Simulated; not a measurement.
In plane-wave PAW PBEsol, Pt in the fcc (Cu type) structure (Fm-3m) relaxes to a = 3.918 Å. Pt has 12 nearest neighbours from 2.77 Å (cuboctahedral).

Electronic character: metallic (no gap).

An equation-of-state fit gives a bulk modulus of 287 GPa. The relaxed-ion elastic constants in GPa are C11 = 360, C12 = 251, C44 = 87.7. The elastic constants imply a Debye temperature near 250 K.

Measured, for comparison: a (Å) 3.913 [static lattice; 0 K; as given in Daniel Mejia-Rodriguez, S. B. Trickey, Physical review. B. (2018), arXiv:1807.09216] against 3.918; B₀ (GPa) 289 [static lattice; 0 K; as given in H. Levämäki, M. P. J. Punkkinen, K. Kokko et al., Physical Review B (2014), arXiv:1402.3671] against 287; C11 (GPa) 358 [0 K or low temperature; 0 K; as given in Changle Li, Song Lu, Levente Vitos, Scripta Materialia (2021), arXiv:2102.01972] against 360. The calculation is for a static lattice.

The cell was relaxed with PBEsol under the symmetry of its start. The run is not spin-polarised. As this level gives no gap, shear constants depend on the k-mesh and smearing (Fermi–Dirac, 0.1 eV here). On the denser mesh and wider smearing of the elastic run this cell carries a stress of 0.4 GPa. Scalar-relativistic: spin–orbit coupling is off unless named, which matters more the heavier the elements.

Potentials: the later of the program's two PAW sets.
